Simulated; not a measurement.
**BSiCl (triplet): one geometry, many settings**

Aim: run BSiCl (triplet) at one geometry under a spread of methods and options, and see what each costs and gives.

Program: an electronic-structure code, Gaussian basis. Level of theory: the settings change from run to run. These are calculated values, not measurements.

25 further runs of the same task are left out: 10 that didn't finish, 15 set aside as unsound or not needed. Runs told in other sessions of the task aren't counted.

**1. What is computed**

The geometry is a PBE0/def2-TZVP stationary point (not a proven minimum).

3 atoms, charge 0, spin multiplicity 3.

Atoms are counted from 1 here; the program's logs count them from 0.

Bond lengths: B1–Si2 1.881 Å, B1–Cl3 1.690 Å. Angles: Si2–B1–Cl3 180.0°.

**2. CASSCF(6,6)/STO-3G**

in.yaml

```yaml
crystal:
  periodic: [false, false, false]
  atoms:
    - {symbol: B, position_ang: [0.000000, 0.000000, 0.063696]}
    - {symbol: Si, position_ang: [0.000000, 0.000000, -1.817242]}
    - {symbol: Cl, position_ang: [0.000000, 0.000000, 1.753546]}
basis:
  gaussian: {orbitals: STO-3G}
magnetization: {spin_polarized: false, initial_magnetization: 2}
correlation: {active_space: {window: {electrons: 6, orbitals: 6}}}
scf: {lower_state_search: off}
```

On the command line:

```sh
$ dft run in.yaml --threads 1 --pin off --events-out ev --progress --plain --max-ram 2393MiB
```

What it wrote:

```text
Functional definition: HF
  name "HF"
  cite "Fock, Z. Phys. 61, 126 (1930) doi:10.1007/BF01340294"
  parent pbe
  exchange = exact_x
  correlation = 0
these checks for a lower state are left out or cut short: stability, starts, cluster_reference, orbital_swaps, neighbouring_geometries, increment
253 factors; integrals over basis functions are off by at most 4.3e-5 eV
mean field evaluation 1: about -20800.2690 eV, gradient 1.3e1 eV
mean field evaluation 2: about -20800.2930 eV, gradient 1.3e1 eV
mean field evaluation 4: about -20801.2736 eV, gradient 2.1e0 eV
mean field evaluation 8: about -20801.3355 eV, gradient 6.0e-3 eV
mean field evaluation 16: about -20801.3348 eV, gradient 2.3e-6 eV
mean field -20801.33961314 eV, -764.4351311286 hartree, gradient 1.7e-6 eV, S^2 2.000000; 0 other end points of the search recorded, 0 dependent functions left out
reference -20801.33961314 eV, -764.4351311286 hartree; 19, 17 occupied and 4, 6 virtual orbitals, 253 factors
state -20802.50713729 eV, -764.4780368498 hartree
Total energy: -20802.50713729 eV, -764.4780368498 hartree
Checks for a lower state left out: stability, starts, cluster_reference, orbital_swaps, neighbouring_geometries, increment
```

Run time: 0.33 s. Hardware: 1 thread of Arm Neoverse V1, shared host.

From the report: 400 determinants; active occupations 1.98, 1.96, 0.96, 0.96, 0.07, 0.07.

**3. NEVPT2(4,5)/cc-pVDZ**

Changes to in.yaml since step 2:

```diff
@@ -7,5 +7,4 @@
 basis:
-  gaussian: {orbitals: STO-3G}
+  gaussian: {orbitals: cc-pVDZ}
 magnetization: {spin_polarized: false, initial_magnetization: 2}
-correlation: {active_space: {window: {electrons: 6, orbitals: 6}}}
-scf: {lower_state_search: off}
+correlation: {method: sc_nevpt2, electrons: outside_noble_gas, active_space: {window: {electrons: 4, orbitals: 5}}}
```

Same command.

What it wrote:

```text
Functional definition: HF
  name "HF"
  cite "Fock, Z. Phys. 61, 126 (1930) doi:10.1007/BF01340294"
  parent pbe
  exchange = exact_x
  correlation = 0
512 factors; integrals over basis functions are off by at most 1.1e-3 eV
mean field evaluation 1: about -21035.3826 eV, gradient 1.0e1 eV
mean field evaluation 2: about -21035.4305 eV, gradient 1.1e1 eV
mean field evaluation 4: about -21036.1263 eV, gradient 2.1e0 eV
mean field evaluation 8: about -21036.1601 eV, gradient 2.5e-1 eV
mean field evaluation 16: about -21036.1612 eV, gradient 2.2e-6 eV
mean field -21036.16117674 eV, -773.0646644231 hartree, gradient 2.2e-6 eV, S^2 2.000000; 0 other end points of the search recorded, 0 dependent functions left out
reference -21036.16117674 eV, -773.0646644231 hartree; 19, 17 occupied and 31, 33 virtual orbitals, 512 factors
state -21036.83726353 eV, -773.0895101545 hartree
state -21036.83726353 eV, -773.0895101545 hartree; corrected -21043.47947783 eV, -773.3336070276 hartree
Total energy: -21043.47947783 eV, -773.3336070276 hartree
```

Wall time 2.4 s (1 thread of Arm Neoverse V1, shared host).

From the report: 24 determinants; active occupations 1.94, 1.00, 1.00, 0.03, 0.03.

**4. HF (UHF)/def2-SVP**

in.yaml

```yaml
crystal:
  periodic: [false, false, false]
  atoms:
    - {symbol: B, position_ang: [0.000000, 0.000000, 0.063696]}
    - {symbol: Si, position_ang: [0.000000, 0.000000, -1.817242]}
    - {symbol: Cl, position_ang: [0.000000, 0.000000, 1.753546]}
basis:
  gaussian: {orbitals: def2-SVP}
magnetization: {spin_polarized: true, initial_magnetization: 2}
hamiltonian: {xc: hf}
output: {orbitals: {seedname: orbitals}}
```

The command is unchanged.

What it wrote:

```text
Functional definition: HF
  name "HF"
  cite "Fock, Z. Phys. 61, 126 (1930) doi:10.1007/BF01340294"
  parent pbe
  exchange = exact_x
  correlation = 0
470 factors; integrals over basis functions are off by at most 1.3e-3 eV
mean field evaluation 1: about -21028.1519 eV, gradient 7.8e0 eV
mean field evaluation 2: about -21028.1730 eV, gradient 7.8e0 eV
mean field evaluation 4: about -21028.9649 eV, gradient 1.5e0 eV
mean field evaluation 8: about -21029.0019 eV, gradient 7.9e-2 eV
mean field -21029.00208594 eV, -772.8015726888 hartree, gradient 2.4e-5 eV, S^2 2.024168; 0 other end points of the search recorded, 0 dependent functions left out
reference -21029.00208594 eV, -772.8015726888 hartree; 19, 17 occupied and 31, 33 virtual orbitals, 470 factors
Total energy: -21029.00208594 eV, -772.8015726888 hartree
```

Run time: 0.45 s. Hardware: 1 thread of Arm Neoverse V1, shared host.

From the report: ⟨S²⟩ of the determinant 2.024 (pure triplet: 2.00).

**5. MP2 on UHF/cc-pVDZ**

Changes to in.yaml since step 4:

```diff
@@ -7,5 +7,4 @@
 basis:
-  gaussian: {orbitals: def2-SVP}
+  gaussian: {orbitals: cc-pVDZ}
 magnetization: {spin_polarized: true, initial_magnetization: 2}
-hamiltonian: {xc: hf}
-output: {orbitals: {seedname: orbitals}}
+correlation: {method: mp2, electrons: outside_noble_gas}
```

Same command.

What it wrote:

```text
Functional definition: HF
  name "HF"
  cite "Fock, Z. Phys. 61, 126 (1930) doi:10.1007/BF01340294"
  parent pbe
  exchange = exact_x
  correlation = 0
512 factors; integrals over basis functions are off by at most 1.1e-3 eV
mean field evaluation 1: about -21035.3518 eV, gradient 7.8e0 eV
mean field evaluation 2: about -21035.4041 eV, gradient 7.9e0 eV
mean field evaluation 4: about -21036.2321 eV, gradient 1.6e0 eV
mean field evaluation 8: about -21036.2723 eV, gradient 2.1e-1 eV
mean field evaluation 16: about -21036.2740 eV, gradient 1.7e-6 eV
mean field -21036.27403940 eV, -773.0688120493 hartree, gradient 1.7e-6 eV, S^2 2.023293; 2 other end points of the search recorded, 0 dependent functions left out
11 core orbitals not correlated: weight in the atoms' cores, before any rotation towards them, 1.000 or more for the frozen orbitals, at most 0.000 for the correlated occupied ones
reference -21036.27403940 eV, -773.0688120493 hartree; 8, 6 occupied and 31, 33 virtual orbitals, 512 factors
second order -7.10984426 eV of doubles, -0.00000000 eV of singles
Total energy: -21043.38388366 eV, -773.3300940067 hartree
```

Run time: 0.63 s. Hardware: 1 thread of Arm Neoverse V1, shared host.

From the report: ⟨S²⟩ of the determinant 2.023 (pure triplet: 2.00).

**6. CISDTQ/STO-3G**

in.yaml

```yaml
crystal:
  periodic: [false, false, false]
  atoms:
    - {symbol: B, position_ang: [0.000000, 0.000000, 0.063696]}
    - {symbol: Si, position_ang: [0.000000, 0.000000, -1.817242]}
    - {symbol: Cl, position_ang: [0.000000, 0.000000, 1.753546]}
basis:
  gaussian: {orbitals: STO-3G}
magnetization: {spin_polarized: false, initial_magnetization: 2}
correlation: {active_space: {ras: {orbitals: [6, 2, 4], electrons: 14, max_holes: 4, max_particles: 4}, fixed_orbitals: true}}
```

The command is unchanged.

What it wrote:

```text
Functional definition: HF
  name "HF"
  cite "Fock, Z. Phys. 61, 126 (1930) doi:10.1007/BF01340294"
  parent pbe
  exchange = exact_x
  correlation = 0
253 factors; integrals over basis functions are off by at most 4.3e-5 eV
mean field evaluation 1: about -20800.2690 eV, gradient 1.3e1 eV
mean field evaluation 2: about -20800.2930 eV, gradient 1.3e1 eV
mean field evaluation 4: about -20801.2736 eV, gradient 2.1e0 eV
mean field evaluation 8: about -20801.3355 eV, gradient 6.0e-3 eV
mean field evaluation 16: about -20801.3348 eV, gradient 2.3e-6 eV
mean field evaluation 32: about -20801.3358 eV, gradient 1.3e-1 eV
mean field -20801.33961314 eV, -764.4351311286 hartree, gradient 1.7e-6 eV, S^2 2.000000; 2 other end points of the search recorded, 0 dependent functions left out
reference -20801.33961314 eV, -764.4351311286 hartree; 19, 17 occupied and 4, 6 virtual orbitals, 253 factors
state -20804.12331912 eV, -764.5374304363 hartree
Total energy: -20804.12331912 eV, -764.5374304363 hartree
```

It took 1.6 s on 1 thread of Arm Neoverse V1, shared host.

From the report: 42,500 determinants.

**7. NEVPT4(SD)(2,5)/6-31G**

in.yaml

```yaml
crystal:
  periodic: [false, false, false]
  atoms:
    - {symbol: B, position_ang: [0.000000, 0.000000, 0.063696]}
    - {symbol: Si, position_ang: [0.000000, 0.000000, -1.817242]}
    - {symbol: Cl, position_ang: [0.000000, 0.000000, 1.753546]}
basis:
  gaussian: {orbitals: 6-31G, fitting: {mean_field: def2-universal-jkfit}}
magnetization: {spin_polarized: false, initial_magnetization: 2}
correlation: {method: fic_nevpt4_sd, electrons: outside_noble_gas, active_space: {window: {electrons: 2, orbitals: 5}}}
```

The command is unchanged.

What it wrote, cut to the lines that bear on the results:

```text
Functional definition: HF
  name "HF"
  cite "Fock, Z. Phys. 61, 126 (1930) doi:10.1007/BF01340294"
  parent pbe
[...]
331 factors; integrals over basis functions are off by at most 1.1e-3 eV
[...]
mean field -21033.46525685 eV, -772.9655911946 hartree, gradient 2.4e-6 eV, S^2 2.000000; 2 other end points of the search recorded, 0 dependent functions left out
reference -21033.46525685 eV, -772.9655911946 hartree; 19, 17 occupied and 16, 18 virtual orbitals, 331 factors
state -21033.76192751 eV, -772.9764936402 hartree
state -21033.76192751 eV, -772.9764936402 hartree; corrected -21037.32405954 eV, -773.1073995777 hartree
WARN: 1 active orbitals are nearly empty or full. The corrections depend on them more than the energy does, and are more stable in an active space without them
Total energy: -21037.32405954 eV, -773.1073995777 hartree
```

Run time: 1.2 s. Hardware: 1 thread of Arm Neoverse V1, shared host.

From the report: 8 determinants; active occupations 0.97, 0.97, 0.03, 0.03, 0.00. The report marks this result as in doubt.

**8. HF (UHF)/STO-3G**

in.yaml

```yaml
crystal:
  periodic: [false, false, false]
  atoms:
    - {symbol: B, position_ang: [0.000000, 0.000000, 0.063696]}
    - {symbol: Si, position_ang: [0.000000, 0.000000, -1.817242]}
    - {symbol: Cl, position_ang: [0.000000, 0.000000, 1.753546]}
basis:
  gaussian: {orbitals: STO-3G}
magnetization: {spin_polarized: true, initial_magnetization: 2}
hamiltonian: {xc: hf}
output: {orbitals: {seedname: orbitals}}
```

Same command.

What it wrote:

```text
Functional definition: HF
  name "HF"
  cite "Fock, Z. Phys. 61, 126 (1930) doi:10.1007/BF01340294"
  parent pbe
  exchange = exact_x
  correlation = 0
253 factors; integrals over basis functions are off by at most 4.3e-5 eV
mean field evaluation 1: about -20800.2654 eV, gradient 9.9e0 eV
mean field evaluation 2: about -20800.2894 eV, gradient 9.9e0 eV
mean field evaluation 4: about -20801.3215 eV, gradient 1.5e0 eV
mean field evaluation 8: about -20801.4085 eV, gradient 2.5e-4 eV
mean field evaluation 16: about -20801.4076 eV, gradient 8.2e-5 eV
mean field evaluation 32: about -20800.2654 eV, gradient 9.9e0 eV
mean field evaluation 64: about -20793.5709 eV, gradient 9.6e0 eV
mean field -20801.41310892 eV, -764.4378320487 hartree, gradient 1.5e-5 eV, S^2 2.013914; 3 other end points of the search recorded, 0 dependent functions left out
reference -20801.41310892 eV, -764.4378320487 hartree; 19, 17 occupied and 4, 6 virtual orbitals, 253 factors
Total energy: -20801.41310892 eV, -764.4378320487 hartree
```

Run time: 0.3 s. Hardware: 1 thread of Arm Neoverse V1, shared host.

From the report: ⟨S²⟩ of the determinant 2.014 (pure triplet: 2.00).

**9. CCSD(T) on UHF/cc-pVDZ**

Changes to in.yaml since step 8:

```diff
@@ -7,5 +7,6 @@
 basis:
-  gaussian: {orbitals: STO-3G}
+  gaussian: {orbitals: cc-pVDZ}
 magnetization: {spin_polarized: true, initial_magnetization: 2}
-hamiltonian: {xc: hf}
-output: {orbitals: {seedname: orbitals}}
+correlation: {method: ccsd_t, electrons: outside_noble_gas}
+scf: {lower_state_search: off}
+output: {forces: true}
```

Same command.

What it wrote, cut to the lines that bear on the results:

```text
Functional definition: HF
  name "HF"
  cite "Fock, Z. Phys. 61, 126 (1930) doi:10.1007/BF01340294"
  parent pbe
[...]
512 factors; integrals over basis functions are off by at most 1.1e-3 eV
[...]
mean field -21036.27403940 eV, -773.0688120493 hartree, gradient 1.7e-6 eV, S^2 2.023293; 0 other end points of the search recorded, 0 dependent functions left out
11 core orbitals not correlated: weight in the atoms' cores, before any rotation towards them, 1.000 or more for the frozen orbitals, at most 0.000 for the correlated occupied ones
reference -21036.27403940 eV, -773.0688120493 hartree; 8, 6 occupied and 31, 33 virtual orbitals, 512 factors
second order -7.10984426 eV of doubles, -0.00000000 eV of singles
cycle   1  -7.73349202 eV  change   -6.2e-1 eV  update   8.4e-2
[...]
cycle  12  -8.04891621 eV  change    1.9e-7 eV  update   7.9e-7
perturbative correction -0.29269153 eV, -0.0107562152 hartree
[...]
Total energy: -21044.61564714 eV, -773.3753604795 hartree
Atom 0 at     0.000000     0.000000     0.063696 Å, force    -0.000000    -0.000000    -0.147612 eV/Å
Atom 1 at     0.000000     0.000000    -1.817242 Å, force     0.000000    -0.000000    -0.714098 eV/Å
Atom 2 at     0.000000     0.000000     1.753546 Å, force    -0.000000    -0.000000     0.861710 eV/Å
Dipole moment:     0.000000     0.000000     0.272202 e Å
Checks for a lower state left out: starts, cluster_reference, orbital_swaps, neighbouring_geometries, increment
```

It took 4.5 s on 1 thread of Arm Neoverse V1, shared host.

From the report: ⟨S²⟩ of the determinant 2.023 (pure triplet: 2.00); correlation -8.3416 eV; T1 0.018; largest double amplitude 0.08.

**10. CCSD(T) on UHF/STO-3G**

Changes to in.yaml since step 9:

```diff
@@ -7,6 +7,6 @@
 basis:
-  gaussian: {orbitals: cc-pVDZ}
+  gaussian: {orbitals: STO-3G}
 magnetization: {spin_polarized: true, initial_magnetization: 2}
-correlation: {method: ccsd_t, electrons: outside_noble_gas}
-scf: {lower_state_search: off}
+correlation: {method: ccsd_t, electrons: outside_noble_gas, diis_vectors: 1}
+accuracy: high
 output: {forces: true}
```

The command is unchanged.

What it wrote, cut to the lines that bear on the results:

```text
Functional definition: HF
  name "HF"
  cite "Fock, Z. Phys. 61, 126 (1930) doi:10.1007/BF01340294"
  parent pbe
[...]
399 factors; integrals over basis functions are off by at most 1.8e-8 eV
[...]
mean field -20801.41317486 eV, -764.4378344720 hartree, gradient 1.9e-8 eV, S^2 2.013914; 6 other end points of the search recorded, 0 dependent functions left out
determinant -20801.41317486 eV, -764.4378344720 hartree, with singles and doubles -20804.00252922 eV, -764.5329914896 hartree
determinant -20801.40761902 eV, -764.4376302983 hartree, with singles and doubles -20804.00209955 eV, -764.5329756992 hartree
determinant -20798.94568035 eV, -764.3471557211 hartree, with singles and doubles -20800.63285686 eV, -764.4091583143 hartree
determinant -20798.37036375 eV, -764.3260132260 hartree, with singles and doubles -20802.00605173 eV, -764.4596222949 hartree
[...]
11 core orbitals not correlated: weight in the atoms' cores, before any rotation towards them, 1.000 or more for the frozen orbitals, at most 0.000 for the correlated occupied ones
reference -20801.40761902 eV, -764.4376302983 hartree; 8, 6 occupied and 4, 6 virtual orbitals, 399 factors
second order -2.07739448 eV of doubles, -0.00000000 eV of singles
cycle   1  -2.59447875 eV  change   -1.6e-6 eV  update   1.7e-6
[...]
cycle  13  -2.59448075 eV  change   2.5e-10 eV  update   1.0e-9
perturbative correction -0.08654192 eV, -0.0031803567 hartree
[...]
Total energy: -20804.08864168 eV, -764.5361560640 hartree
Atom 0 at     0.000000     0.000000     0.063696 Å, force     0.000000     0.000000    -4.449099 eV/Å
Atom 1 at     0.000000     0.000000    -1.817242 Å, force    -0.000000    -0.000000     1.728081 eV/Å
Atom 2 at     0.000000     0.000000     1.753546 Å, force     0.000000    -0.000000     2.721018 eV/Å
Dipole moment:    -0.000000    -0.000000    -0.355106 e Å
```

It took 1.3 s on 1 thread of Arm Neoverse V1, shared host.

From the report: ⟨S²⟩ of the determinant 2.014 (pure triplet: 2.00); correlation -2.6810 eV; T1 0.013; largest double amplitude 0.16.

**11. All runs side by side**

Where basis and cores are those of an earlier UCCSDT(Q)/cc-pVDZ run (-21044.6802 eV), and the records show the same count of frozen orbitals and kind of state, the miss against it is given; a blank cell means that this couldn't be shown. † marks a result that the program doubts.

```
                  level         correlated  functions  energy (eV)  from UCCSDT(Q) (meV)    time
     CASSCF(6,6)/STO-3G                            23  -20802.5071                        0.33 s
    NEVPT2(4,5)/cc-pVDZ  outside noble gas         50  -21043.4795                1200.7   2.4 s
      HF (UHF)/def2-SVP                            50  -21029.0021                        0.45 s
     MP2 on UHF/cc-pVDZ  outside noble gas         50  -21043.3839                1296.3  0.63 s
          CISDTQ/STO-3G  outside noble gas         23  -20804.1233                         1.6 s
NEVPT4(SD)(2,5)/6-31G †  outside noble gas         35  -21037.3241                         1.2 s
        HF (UHF)/STO-3G                            23  -20801.4131                         0.3 s
 CCSD(T) on UHF/cc-pVDZ  outside noble gas         50  -21044.6156                  64.5   4.5 s
  CCSD(T) on UHF/STO-3G  outside noble gas         23  -20804.0886                         1.3 s
```

**12. What came out**

| quantity | value |
| --- | --- |
| runs | 9 |
| quickest | HF (UHF)/STO-3G, 0.3 s |
| slowest | CCSD(T) on UHF/cc-pVDZ, 4.5 s |

What this shows: Total energies in different bases, with other cores or another treatment of relativity can't be set against each other. CCSD(T) on UHF/cc-pVDZ took 15 times as long as HF (UHF)/STO-3G; the jobs differ in more than the method. Among the correlated runs with a miss given, it spans +65 to +1296 meV.
